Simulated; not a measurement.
# BNH (doublet): one geometry, many settings at angle B1–N2–H3 = 67.4°

Aim: run BNH (doublet) at one geometry under a spread of methods and options, and see what each costs and gives.

Method: the settings change from run to run; program: unnamed code, Gaussian basis.

15 further runs of the same task are left out: 2 for a known fault of the program, 1 for a mislabelled method, 8 that didn't finish, 4 set aside as unsound or not needed.

## (1) What is computed

The geometry derives from a PBE0/def2-TZVP stationary point (not a proven minimum). One angle is set to the value named; bond lengths are kept.

3 atoms, charge 0, spin multiplicity 2.

Atoms are counted from 1 here; the program's logs count them from 0.

Bond lengths: B1–N2 1.234 Å, B1–H3 1.251 Å, N2–H3 0.993 Å. Angles: N2–B1–H3 47.1°, B1–N2–H3 67.4°, B1–H3–N2 65.5°.

## (2) CCSD(T)/6-31G

The input, in.yaml:

```yaml
crystal:
  periodic: [false, false, false]
  atoms:
    - {symbol: B, position_ang: [0.564418, 0.000000, 0.419411]}
    - {symbol: N, position_ang: [-0.461837, 0.000000, -0.265016]}
    - {symbol: H, position_ang: [0.363993, 0.000000, -0.815776]}
basis:
  gaussian: {orbitals: 6-31G}
magnetization: {spin_polarized: false, initial_magnetization: 1}
hamiltonian: {xc: {name: B3LYP}}
correlation: {method: ccsd_t, electrons: all}
output: {forces: true}
```

Run with:

```
$ dft run in.yaml --threads 1 --pin off --events-out ev --progress --plain --max-ram 2393MiB
```

The log of the run:

```text
Functional definition: B3LYP
  name "B3LYP"
  cite "Stephens, Devlin, Chabalowski & Frisch, J. Phys. Chem. 98, 11623 (1994) doi:10.1021/j100096a001"
  cite "Becke, Phys. Rev. A 38, 3098 (1988) doi:10.1103/PhysRevA.38.3098"
  cite "Lee, Yang & Parr, Phys. Rev. B 37, 785 (1988) doi:10.1103/PhysRevB.37.785"
  cite "Vosko, Wilk & Nusair, Can. J. Phys. 58, 1200 (1980) doi:10.1139/p80-159"
  parameter a0 = 0.2
  parameter ax = 0.72
  parameter ac = 0.81
  exchange = (1 - a0 - ax)*slater_x + ax*b88_x + a0*exact_x
  correlation = (1 - ac)*vwn_rpa_c + ac*lyp_c
290 factors; integrals over basis functions are off by at most 2.1e-4 eV
mean field evaluation 1: about -2169.7963 eV, gradient 5.8e1 eV
mean field evaluation 2: about -2169.7952 eV, gradient 5.8e1 eV
mean field evaluation 4: about -2175.7233 eV, gradient 2.0e1 eV
mean field evaluation 8: about -2177.1048 eV, gradient 3.1e-1 eV
mean field evaluation 16: about -2177.1052 eV, gradient 1.2e-6 eV
mean field evaluation 32: about -2123.4084 eV, gradient 5.3e1 eV
mean field -2177.10523282 eV, -80.0071416110 hartree, gradient 1.4e-6 eV, S^2 0.750000; 2 other end points of the search recorded, 0 dependent functions left out
mean field evaluation 64: about -2161.8950 eV, gradient 1.2e0 eV
reference -2163.50905504 eV, -79.5074912935 hartree; 7, 6 occupied and 13, 14 virtual orbitals, 290 factors
second order -4.76178145 eV of doubles, -0.26257962 eV of singles
cycle   1  -4.59436548 eV  change    4.2e-1 eV  update   9.8e-2
cycle   2  -4.83027681 eV  change   -2.4e-1 eV  update   3.5e-2
cycle   3  -4.91281783 eV  change   -8.3e-2 eV  update   1.7e-2
cycle   4  -4.91933422 eV  change   -6.5e-3 eV  update   5.6e-3
cycle   5  -4.92098119 eV  change   -1.6e-3 eV  update   2.5e-3
cycle   6  -4.92068063 eV  change    3.0e-4 eV  update   1.1e-3
cycle   7  -4.92115948 eV  change   -4.8e-4 eV  update   4.6e-4
cycle   8  -4.92145437 eV  change   -2.9e-4 eV  update   2.0e-4
cycle   9  -4.92140727 eV  change    4.7e-5 eV  update   6.7e-5
cycle  10  -4.92144347 eV  change   -3.6e-5 eV  update   2.5e-5
cycle  11  -4.92145337 eV  change   -9.9e-6 eV  update   1.3e-5
cycle  12  -4.92145291 eV  change    4.6e-7 eV  update   7.8e-6
cycle  13  -4.92145837 eV  change   -5.5e-6 eV  update   3.8e-6
cycle  14  -4.92145645 eV  change    1.9e-6 eV  update   1.1e-6
perturbative correction -0.21058972 eV, -0.0077390295 hartree
the calculation of the forces begins
Total energy: -2168.64110121 eV, -79.6960905118 hartree
Atom 0 at     0.564418     0.000000     0.419411 Å, force     5.446363     0.000000     6.999042 eV/Å
Atom 1 at    -0.461837     0.000000    -0.265016 Å, force    -8.232516    -0.000000    -0.957042 eV/Å
Atom 2 at     0.363993     0.000000    -0.815776 Å, force     2.786153    -0.000000    -6.042000 eV/Å
Dipole moment:     0.456265     0.000000     0.026834 e Å
```

Wall time 1.8 s (1 thread of Arm Neoverse V1, shared host).

From the report: correlation -5.1320 eV; T1 0.017; largest double amplitude 0.10. The orbitals are Kohn-Sham ones, so correlation energy and T1 don't compare with those on Hartree-Fock orbitals.

## (3) HF/cc-pVDZ

The input, in.yaml:

```yaml
crystal:
  periodic: [false, false, false]
  atoms:
    - {symbol: B, position_ang: [0.564418, 0.000000, 0.419411]}
    - {symbol: N, position_ang: [-0.461837, 0.000000, -0.265016]}
    - {symbol: H, position_ang: [0.363993, 0.000000, -0.815776]}
basis:
  gaussian: {orbitals: cc-pVDZ}
magnetization: {spin_polarized: true, initial_magnetization: 1}
hamiltonian: {xc: hf}
output: {orbitals: {seedname: orbitals}}
```

Same command.

The log of the run:

```text
Functional definition: HF
  name "HF"
  cite "Fock, Z. Phys. 61, 126 (1930) doi:10.1007/BF01340294"
  parent pbe
  exchange = exact_x
  correlation = 0
311 factors; integrals over basis functions are off by at most 1.3e-3 eV
mean field evaluation 1: about -2162.5550 eV, gradient 2.3e1 eV
mean field evaluation 2: about -2162.5572 eV, gradient 2.3e1 eV
mean field evaluation 4: about -2165.4381 eV, gradient 3.1e0 eV
mean field evaluation 8: about -2165.7903 eV, gradient 4.0e-1 eV
mean field evaluation 16: about -2163.6208 eV, gradient 2.9e0 eV
mean field -2165.80254355 eV, -79.5917754418 hartree, gradient 6.5e-5 eV, S^2 0.805056; 0 other end points of the search recorded, 0 dependent functions left out
reference -2165.80254355 eV, -79.5917754418 hartree; 7, 6 occupied and 26, 27 virtual orbitals, 311 factors
Total energy: -2165.80254355 eV, -79.5917754418 hartree
```

It took 0.15 s on 1 thread of Arm Neoverse V1, shared host.

From the report: ⟨S²⟩ of the determinant 0.805 (pure doublet: 0.75).

## (4) CISDT/6-31G

The input, in.yaml:

```yaml
crystal:
  periodic: [false, false, false]
  atoms:
    - {symbol: B, position_ang: [0.564418, 0.000000, 0.419411]}
    - {symbol: N, position_ang: [-0.461837, 0.000000, -0.265016]}
    - {symbol: H, position_ang: [0.363993, 0.000000, -0.815776]}
basis:
  gaussian: {orbitals: 6-31G}
magnetization: {spin_polarized: false, initial_magnetization: 1}
correlation: {active_space: {ras: {orbitals: [4, 1, 13], electrons: 9, max_holes: 3, max_particles: 3}, fixed_orbitals: true}}
output: {forces: true}
```

Same command.

The log of the run:

```text
Functional definition: HF
  name "HF"
  cite "Fock, Z. Phys. 61, 126 (1930) doi:10.1007/BF01340294"
  parent pbe
  exchange = exact_x
  correlation = 0
290 factors; integrals over basis functions are off by at most 2.1e-4 eV
mean field evaluation 1: about -2160.4424 eV, gradient 3.3e1 eV
mean field evaluation 2: about -2160.4472 eV, gradient 3.3e1 eV
mean field evaluation 4: about -2163.4578 eV, gradient 5.7e0 eV
mean field evaluation 8: about -2163.8127 eV, gradient 1.7e-1 eV
mean field evaluation 16: about -2161.6858 eV, gradient 6.4e-2 eV
mean field evaluation 32: about -2161.6857 eV, gradient 3.6e-1 eV
mean field -2163.81299369 eV, -79.5186608331 hartree, gradient 1.8e-6 eV, S^2 0.750000; 4 other end points of the search recorded, 0 dependent functions left out
reference -2163.81299369 eV, -79.5186608331 hartree; 7, 6 occupied and 13, 14 virtual orbitals, 290 factors
state -2168.33067691 eV, -79.6846826291 hartree
the calculation of the forces begins
Total energy: -2168.33067691 eV, -79.6846826291 hartree
Atom 0 at     0.564418     0.000000     0.419411 Å, force     5.085867    -0.000000     6.771056 eV/Å
Atom 1 at    -0.461837     0.000000    -0.265016 Å, force    -7.814791     0.000000    -0.751772 eV/Å
Atom 2 at     0.363993     0.000000    -0.815776 Å, force     2.728924     0.000000    -6.019284 eV/Å
Dipole moment:     0.474679     0.000000     0.039158 e Å
```

Run time: 1.9 s. Hardware: 1 thread of Arm Neoverse V1, shared host.

From the report: 62,236 determinants.

## (5) CASCI(9,5)/6-31G

Edit in.yaml of step 4 so:

```diff
@@ -9,3 +9,2 @@
 magnetization: {spin_polarized: false, initial_magnetization: 1}
-correlation: {active_space: {ras: {orbitals: [4, 1, 13], electrons: 9, max_holes: 3, max_particles: 3}, fixed_orbitals: true}}
-output: {forces: true}
+correlation: {active_space: {window: {electrons: 9, orbitals: 5}, fixed_orbitals: true}}
```

Same command.

The log of the run:

```text
Functional definition: HF
  name "HF"
  cite "Fock, Z. Phys. 61, 126 (1930) doi:10.1007/BF01340294"
  parent pbe
  exchange = exact_x
  correlation = 0
290 factors; integrals over basis functions are off by at most 2.1e-4 eV
mean field evaluation 1: about -2160.4424 eV, gradient 3.3e1 eV
mean field evaluation 2: about -2160.4472 eV, gradient 3.3e1 eV
mean field evaluation 4: about -2163.4578 eV, gradient 5.7e0 eV
mean field evaluation 8: about -2163.8127 eV, gradient 1.7e-1 eV
mean field evaluation 16: about -2161.6858 eV, gradient 6.4e-2 eV
mean field evaluation 32: about -2161.6857 eV, gradient 3.6e-1 eV
mean field -2163.81299369 eV, -79.5186608331 hartree, gradient 1.8e-6 eV, S^2 0.750000; 4 other end points of the search recorded, 0 dependent functions left out
reference -2163.81299369 eV, -79.5186608331 hartree; 7, 6 occupied and 13, 14 virtual orbitals, 290 factors
state -2163.81299369 eV, -79.5186608331 hartree
Total energy: -2163.81299369 eV, -79.5186608331 hartree
```

Wall time 0.15 s (1 thread of Arm Neoverse V1, shared host).

From the report: 4 determinants; active occupations 2.00, 2.00, 2.00, 2.00, 1.00. With so small a space the active step adds no correlation: the energy is the mean field's.

## (6) BCCD on ROHF/STO-3G

Edit in.yaml of step 5 so:

```diff
@@ -7,4 +7,6 @@
 basis:
-  gaussian: {orbitals: 6-31G}
+  gaussian: {orbitals: STO-3G}
 magnetization: {spin_polarized: false, initial_magnetization: 1}
-correlation: {active_space: {window: {electrons: 9, orbitals: 5}, fixed_orbitals: true}}
+correlation: {method: bccd, electrons: outside_noble_gas}
+scf: {lower_state_search: off}
+output: {forces: true}
```

The command is unchanged.

The log of the run:

```text
Functional definition: HF
  name "HF"
  cite "Fock, Z. Phys. 61, 126 (1930) doi:10.1007/BF01340294"
  parent pbe
  exchange = exact_x
  correlation = 0
these checks for a lower state are left out or cut short: starts, cluster_reference, orbital_swaps, neighbouring_geometries, increment
147 factors; integrals over basis functions are off by at most 3.3e-5 eV
mean field evaluation 1: about -2133.4676 eV, gradient 2.3e1 eV
mean field evaluation 2: about -2133.4913 eV, gradient 2.3e1 eV
mean field evaluation 4: about -2135.6242 eV, gradient 4.8e0 eV
mean field evaluation 8: about -2135.9667 eV, gradient 1.4e-1 eV
mean field -2135.96559627 eV, -78.4952878534 hartree, gradient 1.8e-6 eV, S^2 0.750000; 0 other end points of the search recorded, 0 dependent functions left out
2 core orbitals not correlated: weight in the atoms' cores, before any rotation towards them, 1.000 or more for the frozen orbitals, at most 0.000 for the correlated occupied ones
reference -2135.96559627 eV, -78.4952878534 hartree; 5, 4 occupied and 4, 5 virtual orbitals, 147 factors
second order -2.75978765 eV of doubles, -0.03213126 eV of singles
cycle   1  -2.95228029 eV  change   -1.6e-1 eV  update   8.8e-2
cycle   2  -3.12702807 eV  change   -1.7e-1 eV  update   3.7e-2
cycle   3  -3.21446878 eV  change   -8.7e-2 eV  update   2.5e-2
cycle   4  -3.21378642 eV  change    6.8e-4 eV  update   8.2e-3
cycle   5  -3.21564815 eV  change   -1.9e-3 eV  update   4.1e-3
cycle   6  -3.21399821 eV  change    1.6e-3 eV  update   2.3e-3
cycle   7  -3.21397603 eV  change    2.2e-5 eV  update   8.7e-4
cycle   8  -3.21429390 eV  change   -3.2e-4 eV  update   3.4e-4
cycle   9  -3.21413111 eV  change    1.6e-4 eV  update   1.3e-4
cycle  10  -3.21404841 eV  change    8.3e-5 eV  update   6.1e-5
cycle  11  -3.21399326 eV  change    5.5e-5 eV  update   3.7e-5
cycle  12  -3.21395743 eV  change    3.6e-5 eV  update   1.5e-5
cycle  13  -3.21394179 eV  change    1.6e-5 eV  update   5.2e-6
cycle  14  -3.21393657 eV  change    5.2e-6 eV  update   1.6e-6
the calculation of the forces begins
mean field evaluation 16: about -2135.9428 eV, gradient 1.5e-1 eV
Total energy: -2139.17953284 eV, -78.6133978438 hartree
Atom 0 at     0.564418     0.000000     0.419411 Å, force     6.115454    -0.000000     8.151361 eV/Å
Atom 1 at    -0.461837     0.000000    -0.265016 Å, force   -11.014668     0.000000     0.177286 eV/Å
Atom 2 at     0.363993     0.000000    -0.815776 Å, force     4.899214    -0.000000    -8.328647 eV/Å
Dipole moment:     0.388226     0.000000     0.013857 e Å
Checks for a lower state left out: starts, cluster_reference, orbital_swaps, neighbouring_geometries, increment
```

Wall time 0.27 s (1 thread of Arm Neoverse V1, shared host).

From the report: correlation -3.2139 eV; largest double amplitude 0.13.

## (7) CCSDT(Q)/6-31G

The input, in.yaml:

```yaml
crystal:
  periodic: [false, false, false]
  atoms:
    - {symbol: B, position_ang: [0.564418, 0.000000, 0.419411]}
    - {symbol: N, position_ang: [-0.461837, 0.000000, -0.265016]}
    - {symbol: H, position_ang: [0.363993, 0.000000, -0.815776]}
basis:
  gaussian: {orbitals: 6-31G}
magnetization: {spin_polarized: false, initial_magnetization: 1}
hamiltonian: {xc: {name: PBE0}}
correlation: {method: ccsdt_q, electrons: outside_noble_gas}
```

Same command.

The log of the run:

```text
Functional definition: PBE0
  name "PBE0"
  cite "Adamo & Barone, J. Chem. Phys. 110, 6158 (1999) doi:10.1063/1.478522"
  cite "Perdew, Burke & Ernzerhof, Phys. Rev. Lett. 77, 3865 (1996) doi:10.1103/PhysRevLett.77.3865"
  parent pbe
  parameter a = 0.25
  parameter kappa = 0.804
  parameter beta = 0.06672455060314922
  exchange = (1 - a)*pbe_x(kappa = kappa, mu = beta*pi^2/3) + a*exact_x
  correlation = pbe_c(beta = beta)
464 factors; integrals over basis functions are off by at most 7.8e-8 eV
mean field evaluation 1: about -2167.9313 eV, gradient 5.3e1 eV
mean field evaluation 2: about -2167.9313 eV, gradient 5.3e1 eV
mean field evaluation 4: about -2173.1971 eV, gradient 1.8e1 eV
mean field evaluation 8: about -2174.2280 eV, gradient 2.8e-1 eV
mean field evaluation 16: about -2174.2284 eV, gradient 1.1e-5 eV
mean field evaluation 32: about -2174.2242 eV, gradient 3.4e-1 eV
mean field -2174.22842016 eV, -79.9014206958 hartree, gradient 5.3e-7 eV, S^2 0.750000; 2 other end points of the search recorded, 0 dependent functions left out
mean field evaluation 64: about -2163.9593 eV, gradient 2.4e-2 eV
2 core orbitals not correlated: weight in the atoms' cores, before any rotation towards them, 1.000 or more for the frozen orbitals, at most 0.000 for the correlated occupied ones
reference -2163.57585147 eV, -79.5099460171 hartree; 5, 4 occupied and 13, 14 virtual orbitals, 464 factors
second order -4.64063035 eV of doubles, -0.19087992 eV of singles
cycle   1  -4.46000652 eV  change    3.6e-1 eV  update   1.1e-1
cycle   2  -4.79142993 eV  change   -3.3e-1 eV  update   6.0e-2
cycle   3  -4.98426828 eV  change   -1.9e-1 eV  update   2.2e-2
cycle   4  -4.99681210 eV  change   -1.3e-2 eV  update   9.0e-3
cycle   5  -4.98834203 eV  change    8.5e-3 eV  update   5.2e-3
cycle   6  -4.99071556 eV  change   -2.4e-3 eV  update   2.3e-3
cycle   7  -4.99407737 eV  change   -3.4e-3 eV  update   1.4e-3
cycle   8  -4.99428676 eV  change   -2.1e-4 eV  update   5.0e-4
cycle   9  -4.99426047 eV  change    2.6e-5 eV  update   2.3e-4
cycle  10  -4.99425061 eV  change    9.9e-6 eV  update   9.1e-5
cycle  11  -4.99436211 eV  change   -1.1e-4 eV  update   3.7e-5
cycle  12  -4.99432895 eV  change    3.3e-5 eV  update   2.3e-5
cycle  13  -4.99433015 eV  change   -1.2e-6 eV  update   1.0e-5
cycle  14  -4.99432994 eV  change    2.1e-7 eV  update   5.2e-6
cycle  15  -4.99432226 eV  change    7.7e-6 eV  update   3.1e-6
cycle  16  -4.99432245 eV  change   -1.9e-7 eV  update   1.4e-6
cycle  17  -4.99432146 eV  change    9.9e-7 eV  update   8.4e-7
perturbative correction -0.01986915 eV, -0.0007301779 hartree
Total energy: -2168.59004208 eV, -79.6942141235 hartree
```

Wall time 3.6 s (1 thread of Arm Neoverse V1, shared host).

From the report: correlation -5.0142 eV; T1 0.019; largest double amplitude 0.10. The orbitals are Kohn-Sham ones, so correlation energy and T1 don't compare with those on Hartree-Fock orbitals.

## (8) The runs in one table

Where basis and cores are those of an earlier FCI/6-31G run (-2168.6107 eV), and the state is the same kind, the miss against it is given.

```tsv
level	correlated	functions	energy (eV)	from FCI (meV)	time
CCSD(T)/6-31G (on B3LYP orbitals)	all	20	-2168.6411		1.8 s
HF/cc-pVDZ		33	-2165.8025		0.15 s
CISDT/6-31G	valence	20	-2168.3307		1.9 s
CASCI(9,5)/6-31G		20	-2163.8130	4797.7	0.15 s
BCCD on ROHF/STO-3G	outside noble gas	11	-2139.1795		0.27 s
CCSDT(Q)/6-31G (on PBE0 orbitals)	outside noble gas	20	-2168.5900	20.7	3.6 s
```

## (9) Summary of results

| quantity | value |
| --- | --- |
| runs | 6 |
| quickest | HF/cc-pVDZ, 0.15 s |
| slowest | CCSDT(Q)/6-31G (on PBE0 orbitals), 3.6 s |

Total energies in different bases, with other cores or another treatment of relativity can't be set against each other. CCSDT(Q)/6-31G (on PBE0 orbitals) took 24 times as long as HF/cc-pVDZ; the jobs differ in more than the method. Hartree-Fock, CASSCF and CASCI lack dynamic correlation by design. Cores frozen from Kohn-Sham orbitals shift the total energy.
